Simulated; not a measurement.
In PBE (plane waves, PAW), Mg in the hcp (Mg type) structure (P6_3/mmc) relaxes to a = 3.210 Å, c = 5.140 Å. Mg has 12 nearest neighbours from 3.17 Å (anticuboctahedral).

Electronic character: metallic (no gap).

Measured, for comparison: V (Å³/atom) 22.65 [static lattice; 0 K; as given in K. Lejaeghere, V. Van Speybroeck, G. Van Oost et al., Critical reviews in solid state and materials sciences (2013), arXiv:1204.2733] against 22.93. The calculation is for a static lattice.

The cell was relaxed with PBE under the symmetry of its start. Axis ratios of metals converge slowly with the k-mesh, so a and c are less sure than the volume.

Potentials: the earlier of the program's two PAW sets.
